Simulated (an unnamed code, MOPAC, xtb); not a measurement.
Diatomic O$_{2}$, multiplicity 3 (the spin of the measured ground state).

Constants: fifth-degree fit in 1/R to seven points, most abundant isotopes. Runs in def2 and cc sets follow the lowest solution found near the PBE0 minimum.

The values were computed with the unnamed code; MOPAC for PM3 (differences of heats of formation); xtb for the GFN methods.  The GFN methods have no spin term and hold the electronic entropy of 300 K.

```
level                                  r_e (Å)  ω_e (cm⁻¹)  B_e (cm⁻¹)  ω_e x_e (cm⁻¹)  D_e (eV)
-------------------------------------  -------  ----------  ----------  --------------  --------
PM3                                      1.169        2101        1.54              17         -
GFN1-xTB                                 1.207        1756        1.45             8.0         -
GFN2-xTB                                 1.210        1629        1.44             7.7         -
SVWN5/def2-TZVPP                         1.204        1622        1.45              10      7.59
PBE/def2-TZVPP                           1.219        1556        1.42              10      6.25
r2SCAN/def2-TZVPP                        1.207        1624        1.45            10.0      5.63
B97M-V/def2-TZVPP                        1.201        1652        1.46              10      5.31
B3LYP/def2-TZVPP                         1.204        1637        1.45             9.9      5.37
PBE0/def2-TZVPP                          1.193        1714        1.48             9.9      5.40
BHLYP/def2-TZVPP                         1.179        1800        1.52             9.8      4.36
CAM-B3LYP/def2-TZVPP                     1.195        1704        1.48             9.6      5.40
wB97X-V/def2-TZVPP                       1.196        1721        1.47             9.2      5.49
wB97M-V/def2-TZVPP                       1.197        1704        1.47             9.1      5.34
B2PLYP/def2-TZVPP                        1.214        1542        1.43              13      5.31
CCSD/aug-cc-pVTZ                         1.202        1658        1.46              10      4.65
CCSD/def2-TZVPP                          1.200        1667        1.46              10      4.61
CCSD/aug-cc-pVQZ                         1.197        1680        1.47              10      4.78
CCSD/def2-QZVPP                          1.196        1681        1.47              10      4.73
CCSD(T)/aug-cc-pVTZ                      1.213        1574        1.43              11      4.98
CCSD(T)/def2-TZVPP                       1.212        1586        1.44              11      4.94
CCSD(T)/aug-cc-pVQZ                      1.208        1596        1.44              11      5.12
CCSD(T)/def2-QZVPP                       1.208        1597        1.44              11      5.08
CCSD(T)/CBS(aug-cc-pVTZ, aug-cc-pVQZ)    1.206        1603        1.45              11         -
CCSD(T)/CBS(def2-TZVPP, def2-QZVPP)      1.205        1606        1.45              11         -
```

D_e counts from each atom's lowest state at the same level, without counterpoise or zero-point energy.

Correlated levels freeze the cores. CBS(a, b) extrapolates the correlation energy as X⁻³ and adds the Hartree–Fock energy of set b. The state reached by PM3 isn't checked.

Measured for the ground state: r_e 1.2075 Å [Huber and Herzberg (1979), NIST Chemistry WebBook]. ω_e 1580.2 cm-1, ω_e x_e 11.951 cm-1, B_e 1.4456 cm-1, α_e 0.015931 cm-1 [Irikura, J. Phys. Chem. Ref. Data 36, 389 (2007)]. D_0 5.116 eV [from 0 K enthalpies of formation in NIST CCCBDB].
